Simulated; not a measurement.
# AlNH (quartet): SPW92, PBE, r2SCAN, PBE0, B3LYP, wB97M-V over vertical spin and charge gaps, 6-31G, part 2 of 3

Gaussian basis; 6-31G, all electrons in the functionals. Earlier steps stand in the parts before.

**13. r2SCAN, charge 1, triplet**

The input, in.yaml:

```yaml
crystal:
  periodic: [false, false, false]
  atoms:
    - {symbol: Al, position_ang: [0.000000, -0.104664, 0.617425]}
    - {symbol: N, position_ang: [0.000000, 0.107524, -1.289743]}
    - {symbol: H, position_ang: [0.000000, 1.307572, 1.394905]}
basis:
  gaussian: {orbitals: 6-31G}
total_charge: 1
magnetization: {spin_polarized: true, initial_magnetization: 2}
hamiltonian: {xc: {name: r2SCAN}}
```

Launch:

```bash
dft run in.yaml --threads 1 --pin off --events-out ev --progress --plain --max-ram 2393MiB
```

The log of the run (excerpt; [...] marks lines left out):

```text
Functional definition: r2SCAN
  name "r2SCAN"
  cite "Furness, Kaplan, Ning, Perdew & Sun, J. Phys. Chem. Lett. 11, 8208 (2020) doi:10.1021/acs.jpclett.0c02405"
  cite "Furness, Kaplan, Ning, Perdew & Sun, J. Phys. Chem. Lett. 11, 9248 (2020) doi:10.1021/acs.jpclett.0c03077"
  parent r2scan
[...]
302 factors; integrals over basis functions are off by at most 1.5e-4 eV
[...]
mean field -8087.61271022 eV, -297.2142851196 hartree, gradient 8.0e-5 eV, S^2 2.207196; 2 other end points of the search recorded, 0 dependent functions left out
reference -8087.61272423 eV, -297.2142856348 hartree; 11, 9 occupied and 13, 15 virtual orbitals, 302 factors
Total energy: -8087.61272423 eV, -297.2142856348 hartree
```

It took 1.4 s on 1 thread of Arm Neoverse V2, shared host.

From the report: ⟨S²⟩ of the determinant 2.207 (pure triplet: 2.00).

From charge 0, quartet: +786.0 kJ/mol.

**14. r2SCAN, charge 1, quintet**

in.yaml: that of step 13 with these lines changed.

```diff
@@ -9,3 +9,3 @@
 total_charge: 1
-magnetization: {spin_polarized: true, initial_magnetization: 2}
+magnetization: {spin_polarized: true, initial_magnetization: 4}
 hamiltonian: {xc: {name: r2SCAN}}
```

Same command.

The log of the run (excerpt; [...] marks lines left out):

```text
Functional definition: r2SCAN
  name "r2SCAN"
  cite "Furness, Kaplan, Ning, Perdew & Sun, J. Phys. Chem. Lett. 11, 8208 (2020) doi:10.1021/acs.jpclett.0c02405"
  cite "Furness, Kaplan, Ning, Perdew & Sun, J. Phys. Chem. Lett. 11, 9248 (2020) doi:10.1021/acs.jpclett.0c03077"
  parent r2scan
[...]
302 factors; integrals over basis functions are off by at most 1.5e-4 eV
[...]
mean field -8086.02486144 eV, -297.1559327534 hartree, gradient 5.7e-5 eV, S^2 6.017176; 0 other end points of the search recorded, 0 dependent functions left out
reference -8086.02487569 eV, -297.1559332770 hartree; 12, 8 occupied and 12, 16 virtual orbitals, 302 factors
Total energy: -8086.02487569 eV, -297.1559332770 hartree
```

It took 1.3 s on 1 thread of Arm Neoverse V2, shared host.

From the report: ⟨S²⟩ of the determinant 6.017 (pure quintet: 6.00).

From charge 0, quartet: +939.2 kJ/mol.

**15. PBE0, charge 0, quartet**

in.yaml: that of step 14 with these lines changed.

```diff
@@ -8,4 +8,4 @@
   gaussian: {orbitals: 6-31G}
-total_charge: 1
-magnetization: {spin_polarized: true, initial_magnetization: 4}
-hamiltonian: {xc: {name: r2SCAN}}
+magnetization: {spin_polarized: true, initial_magnetization: 3}
+hamiltonian: {xc: {name: PBE0}}
+output: {forces: true, orbitals: {seedname: orbitals}}
```

Same command.

The log of the run:

```text
Functional definition: PBE0
  name "PBE0"
  cite "Adamo & Barone, J. Chem. Phys. 110, 6158 (1999) doi:10.1063/1.478522"
  cite "Perdew, Burke & Ernzerhof, Phys. Rev. Lett. 77, 3865 (1996) doi:10.1103/PhysRevLett.77.3865"
  parent pbe
  parameter a = 0.25
  parameter kappa = 0.804
  parameter beta = 0.06672455060314922
  exchange = (1 - a)*pbe_x(kappa = kappa, mu = beta*pi^2/3) + a*exact_x
  correlation = pbe_c(beta = beta)
302 factors; integrals over basis functions are off by at most 1.5e-4 eV
mean field evaluation 1: about -8091.0597 eV, gradient 1.5e1 eV
mean field evaluation 2: about -8088.9305 eV, gradient 2.4e1 eV
mean field evaluation 4: about -8092.4153 eV, gradient 4.1e-1 eV
mean field evaluation 8: about -8092.4380 eV, gradient 5.1e-2 eV
mean field evaluation 16: about -8092.4383 eV, gradient 5.4e-4 eV
mean field evaluation 32: about -8092.4383 eV, gradient 3.1e-6 eV
mean field -8092.43826857 eV, -297.3916211183 hartree, gradient 3.1e-6 eV, S^2 3.756861; 3 other end points of the search recorded, 0 dependent functions left out
the calculation of the forces begins
reference -8092.43829618 eV, -297.3916221329 hartree; 12, 9 occupied and 12, 15 virtual orbitals, 302 factors
Total energy: -8092.43829618 eV, -297.3916221329 hartree
Atom 0 at     0.000000    -0.104664     0.617425 Å, force    -0.000000    -0.529566     1.181664 eV/Å
Atom 1 at     0.000000     0.107524    -1.289743 Å, force     0.000000     0.188992    -1.310895 eV/Å
Atom 2 at     0.000000     1.307572     1.394905 Å, force     0.000000     0.340574     0.129232 eV/Å
Dipole moment:     0.000000    -0.162867     0.343177 e Å
```

It took 0.93 s on 1 thread of Arm Neoverse V2, shared host.

From the report: ⟨S²⟩ of the determinant 3.757 (pure quartet: 3.75).

**16. PBE0, charge 0, doublet**

in.yaml: that of step 15 with these lines changed.

```diff
@@ -8,4 +8,4 @@
   gaussian: {orbitals: 6-31G}
-magnetization: {spin_polarized: true, initial_magnetization: 3}
+magnetization: {spin_polarized: true, initial_magnetization: 1}
 hamiltonian: {xc: {name: PBE0}}
-output: {forces: true, orbitals: {seedname: orbitals}}
+output: {orbitals: {seedname: orbitals}}
```

The command is unchanged.

The log of the run (excerpt; [...] marks lines left out):

```text
Functional definition: PBE0
  name "PBE0"
  cite "Adamo & Barone, J. Chem. Phys. 110, 6158 (1999) doi:10.1063/1.478522"
  cite "Perdew, Burke & Ernzerhof, Phys. Rev. Lett. 77, 3865 (1996) doi:10.1103/PhysRevLett.77.3865"
  parent pbe
[...]
302 factors; integrals over basis functions are off by at most 1.5e-4 eV
[...]
mean field -8092.68941718 eV, -297.4008506596 hartree, gradient 9.4e-6 eV, S^2 1.497916; 7 other end points of the search recorded, 0 dependent functions left out
reference -8092.68944428 eV, -297.4008516554 hartree; 11, 10 occupied and 13, 14 virtual orbitals, 302 factors
Total energy: -8092.68944428 eV, -297.4008516554 hartree
```

Run time: 2.7 s. Hardware: 1 thread of Arm Neoverse V2, shared host.

From the report: ⟨S²⟩ of the determinant 1.498 (pure doublet: 0.75). The determinant is far from a pure spin state, so its energy mixes those of several spin states (harmless only where they are near-degenerate, as at dissociation).

From charge 0, quartet: -24.2 kJ/mol.

**17. PBE0, charge 0, sextet**

in.yaml: that of step 16 with these lines changed.

```diff
@@ -8,4 +8,4 @@
   gaussian: {orbitals: 6-31G}
-magnetization: {spin_polarized: true, initial_magnetization: 1}
+magnetization: {spin_polarized: true, initial_magnetization: 5}
 hamiltonian: {xc: {name: PBE0}}
-output: {orbitals: {seedname: orbitals}}
+output: {forces: true, orbitals: {seedname: orbitals}}
```

Launched as before.

The log of the run:

```text
Functional definition: PBE0
  name "PBE0"
  cite "Adamo & Barone, J. Chem. Phys. 110, 6158 (1999) doi:10.1063/1.478522"
  cite "Perdew, Burke & Ernzerhof, Phys. Rev. Lett. 77, 3865 (1996) doi:10.1103/PhysRevLett.77.3865"
  parent pbe
  parameter a = 0.25
  parameter kappa = 0.804
  parameter beta = 0.06672455060314922
  exchange = (1 - a)*pbe_x(kappa = kappa, mu = beta*pi^2/3) + a*exact_x
  correlation = pbe_c(beta = beta)
302 factors; integrals over basis functions are off by at most 1.5e-4 eV
mean field evaluation 1: about -8088.3576 eV, gradient 3.9e0 eV
mean field evaluation 2: about -8088.4567 eV, gradient 3.4e0 eV
mean field evaluation 4: about -8088.5795 eV, gradient 1.8e-1 eV
mean field evaluation 8: about -8088.6270 eV, gradient 1.8e-2 eV
mean field evaluation 16: about -8088.6270 eV, gradient 6.0e-5 eV
mean field -8088.62704270 eV, -297.2515611508 hartree, gradient 6.0e-5 eV, S^2 8.758239; 0 other end points of the search recorded, 0 dependent functions left out
the calculation of the forces begins
reference -8088.62707337 eV, -297.2515622779 hartree; 13, 8 occupied and 11, 16 virtual orbitals, 302 factors
Total energy: -8088.62707337 eV, -297.2515622779 hartree
Atom 0 at     0.000000    -0.104664     0.617425 Å, force     0.000000    -1.784765     4.090669 eV/Å
Atom 1 at     0.000000     0.107524    -1.289743 Å, force     0.000000     0.910681    -3.932964 eV/Å
Atom 2 at     0.000000     1.307572     1.394905 Å, force     0.000000     0.874085    -0.157705 eV/Å
Dipole moment:     0.000000     0.121340    -0.407113 e Å
```

It took 0.72 s on 1 thread of Arm Neoverse V2, shared host.

From the report: ⟨S²⟩ of the determinant 8.758 (pure sextet: 8.75).

From charge 0, quartet: +367.7 kJ/mol.

**18. PBE0, charge 1, triplet**

in.yaml: that of step 17 with these lines changed.

```diff
@@ -8,4 +8,5 @@
   gaussian: {orbitals: 6-31G}
-magnetization: {spin_polarized: true, initial_magnetization: 5}
+total_charge: 1
+magnetization: {spin_polarized: true, initial_magnetization: 2}
 hamiltonian: {xc: {name: PBE0}}
-output: {forces: true, orbitals: {seedname: orbitals}}
+output: {orbitals: {seedname: orbitals}}
```

The command is unchanged.

The log of the run (excerpt; [...] marks lines left out):

```text
Functional definition: PBE0
  name "PBE0"
  cite "Adamo & Barone, J. Chem. Phys. 110, 6158 (1999) doi:10.1063/1.478522"
  cite "Perdew, Burke & Ernzerhof, Phys. Rev. Lett. 77, 3865 (1996) doi:10.1103/PhysRevLett.77.3865"
  parent pbe
[...]
302 factors; integrals over basis functions are off by at most 1.5e-4 eV
[...]
mean field -8084.25742562 eV, -297.0909806852 hartree, gradient 2.8e-5 eV, S^2 2.155316; 2 other end points of the search recorded, 0 dependent functions left out
reference -8084.25745361 eV, -297.0909817136 hartree; 11, 9 occupied and 13, 15 virtual orbitals, 302 factors
Total energy: -8084.25745361 eV, -297.0909817136 hartree
```

Wall time 0.84 s (1 thread of Arm Neoverse V2, shared host).

From the report: ⟨S²⟩ of the determinant 2.155 (pure triplet: 2.00).

From charge 0, quartet: +789.3 kJ/mol.

**19. PBE0, charge 1, quintet**

in.yaml: that of step 18 with these lines changed.

```diff
@@ -9,3 +9,3 @@
 total_charge: 1
-magnetization: {spin_polarized: true, initial_magnetization: 2}
+magnetization: {spin_polarized: true, initial_magnetization: 4}
 hamiltonian: {xc: {name: PBE0}}
```

Launched as before.

The log of the run (excerpt; [...] marks lines left out):

```text
Functional definition: PBE0
  name "PBE0"
  cite "Adamo & Barone, J. Chem. Phys. 110, 6158 (1999) doi:10.1063/1.478522"
  cite "Perdew, Burke & Ernzerhof, Phys. Rev. Lett. 77, 3865 (1996) doi:10.1103/PhysRevLett.77.3865"
  parent pbe
[...]
302 factors; integrals over basis functions are off by at most 1.5e-4 eV
[...]
mean field -8082.60194811 eV, -297.0301430086 hartree, gradient 3.5e-5 eV, S^2 6.013931; 0 other end points of the search recorded, 0 dependent functions left out
reference -8082.60197621 eV, -297.0301440415 hartree; 12, 8 occupied and 12, 16 virtual orbitals, 302 factors
Total energy: -8082.60197621 eV, -297.0301440415 hartree
```

It took 0.6 s on 1 thread of Arm Neoverse V2, shared host.

From the report: ⟨S²⟩ of the determinant 6.014 (pure quintet: 6.00).

From charge 0, quartet: +949.1 kJ/mol.

**20. B3LYP, charge 0, quartet**

in.yaml: that of step 19 with these lines changed.

```diff
@@ -8,5 +8,3 @@
   gaussian: {orbitals: 6-31G}
-total_charge: 1
-magnetization: {spin_polarized: true, initial_magnetization: 4}
-hamiltonian: {xc: {name: PBE0}}
-output: {orbitals: {seedname: orbitals}}
+magnetization: {spin_polarized: true, initial_magnetization: 3}
+hamiltonian: {xc: {name: B3LYP}}
```

The command is unchanged.

The log of the run (excerpt; [...] marks lines left out):

```text
Functional definition: B3LYP
  name "B3LYP"
  cite "Stephens, Devlin, Chabalowski & Frisch, J. Phys. Chem. 98, 11623 (1994) doi:10.1021/j100096a001"
  cite "Becke, Phys. Rev. A 38, 3098 (1988) doi:10.1103/PhysRevA.38.3098"
  cite "Lee, Yang & Parr, Phys. Rev. B 37, 785 (1988) doi:10.1103/PhysRevB.37.785"
  cite "Vosko, Wilk & Nusair, Can. J. Phys. 58, 1200 (1980) doi:10.1139/p80-159"
[...]
302 factors; integrals over basis functions are off by at most 1.5e-4 eV
[...]
mean field -8097.90794451 eV, -297.5926280015 hartree, gradient 3.1e-5 eV, S^2 3.757165; 3 other end points of the search recorded, 0 dependent functions left out
reference -8097.90814087 eV, -297.5926352177 hartree; 12, 9 occupied and 12, 15 virtual orbitals, 302 factors
Total energy: -8097.90814087 eV, -297.5926352177 hartree
```

Run time: 0.87 s. Hardware: 1 thread of Arm Neoverse V2, shared host.

From the report: ⟨S²⟩ of the determinant 3.757 (pure quartet: 3.75).

**21. B3LYP, charge 0, doublet**

in.yaml: that of step 20 with these lines changed.

```diff
@@ -8,3 +8,3 @@
   gaussian: {orbitals: 6-31G}
-magnetization: {spin_polarized: true, initial_magnetization: 3}
+magnetization: {spin_polarized: true, initial_magnetization: 1}
 hamiltonian: {xc: {name: B3LYP}}
```

The command is unchanged.

The log of the run (excerpt; [...] marks lines left out):

```text
Functional definition: B3LYP
  name "B3LYP"
  cite "Stephens, Devlin, Chabalowski & Frisch, J. Phys. Chem. 98, 11623 (1994) doi:10.1021/j100096a001"
  cite "Becke, Phys. Rev. A 38, 3098 (1988) doi:10.1103/PhysRevA.38.3098"
  cite "Lee, Yang & Parr, Phys. Rev. B 37, 785 (1988) doi:10.1103/PhysRevB.37.785"
  cite "Vosko, Wilk & Nusair, Can. J. Phys. 58, 1200 (1980) doi:10.1139/p80-159"
[...]
302 factors; integrals over basis functions are off by at most 1.5e-4 eV
[...]
mean field -8098.21099842 eV, -297.6037650273 hartree, gradient 8.3e-6 eV, S^2 1.423490; 10 other end points of the search recorded, 0 dependent functions left out
reference -8098.21119527 eV, -297.6037722616 hartree; 11, 10 occupied and 13, 14 virtual orbitals, 302 factors
Total energy: -8098.21119527 eV, -297.6037722616 hartree
```

Run time: 3.5 s. Hardware: 1 thread of Arm Neoverse V2, shared host.

From the report: ⟨S²⟩ of the determinant 1.423 (pure doublet: 0.75). The determinant is far from a pure spin state, so its energy mixes those of several spin states (harmless only where they are near-degenerate, as at dissociation).

From charge 0, quartet: -29.2 kJ/mol.

**22. B3LYP, charge 0, sextet**

in.yaml: that of step 21 with these lines changed.

```diff
@@ -8,3 +8,3 @@
   gaussian: {orbitals: 6-31G}
-magnetization: {spin_polarized: true, initial_magnetization: 1}
+magnetization: {spin_polarized: true, initial_magnetization: 5}
 hamiltonian: {xc: {name: B3LYP}}
```

The command is unchanged.

The log of the run (excerpt; [...] marks lines left out):

```text
Functional definition: B3LYP
  name "B3LYP"
  cite "Stephens, Devlin, Chabalowski & Frisch, J. Phys. Chem. 98, 11623 (1994) doi:10.1021/j100096a001"
  cite "Becke, Phys. Rev. A 38, 3098 (1988) doi:10.1103/PhysRevA.38.3098"
  cite "Lee, Yang & Parr, Phys. Rev. B 37, 785 (1988) doi:10.1103/PhysRevB.37.785"
  cite "Vosko, Wilk & Nusair, Can. J. Phys. 58, 1200 (1980) doi:10.1139/p80-159"
[...]
302 factors; integrals over basis functions are off by at most 1.5e-4 eV
[...]
mean field -8093.85149896 eV, -297.4435563770 hartree, gradient 6.2e-5 eV, S^2 8.759054; 0 other end points of the search recorded, 0 dependent functions left out
reference -8093.85170380 eV, -297.4435639048 hartree; 13, 8 occupied and 11, 16 virtual orbitals, 302 factors
Total energy: -8093.85170380 eV, -297.4435639048 hartree
```

Wall time 0.66 s (1 thread of Arm Neoverse V2, shared host).

From the report: ⟨S²⟩ of the determinant 8.759 (pure sextet: 8.75).

From charge 0, quartet: +391.4 kJ/mol.

**23. B3LYP, charge 1, triplet**

in.yaml: that of step 22 with these lines changed.

```diff
@@ -8,3 +8,4 @@
   gaussian: {orbitals: 6-31G}
-magnetization: {spin_polarized: true, initial_magnetization: 5}
+total_charge: 1
+magnetization: {spin_polarized: true, initial_magnetization: 2}
 hamiltonian: {xc: {name: B3LYP}}
```

Same command.

The log of the run (excerpt; [...] marks lines left out):

```text
Functional definition: B3LYP
  name "B3LYP"
  cite "Stephens, Devlin, Chabalowski & Frisch, J. Phys. Chem. 98, 11623 (1994) doi:10.1021/j100096a001"
  cite "Becke, Phys. Rev. A 38, 3098 (1988) doi:10.1103/PhysRevA.38.3098"
  cite "Lee, Yang & Parr, Phys. Rev. B 37, 785 (1988) doi:10.1103/PhysRevB.37.785"
  cite "Vosko, Wilk & Nusair, Can. J. Phys. 58, 1200 (1980) doi:10.1139/p80-159"
[...]
302 factors; integrals over basis functions are off by at most 1.5e-4 eV
[...]
mean field -8089.75888791 eV, -297.2931556953 hartree, gradient 4.4e-5 eV, S^2 2.119198; 2 other end points of the search recorded, 0 dependent functions left out
reference -8089.75908717 eV, -297.2931630179 hartree; 11, 9 occupied and 13, 15 virtual orbitals, 302 factors
Total energy: -8089.75908717 eV, -297.2931630179 hartree
```

It took 0.84 s on 1 thread of Arm Neoverse V2, shared host.

From the report: ⟨S²⟩ of the determinant 2.119 (pure triplet: 2.00).

From charge 0, quartet: +786.3 kJ/mol.

[end of part 2 of 3]
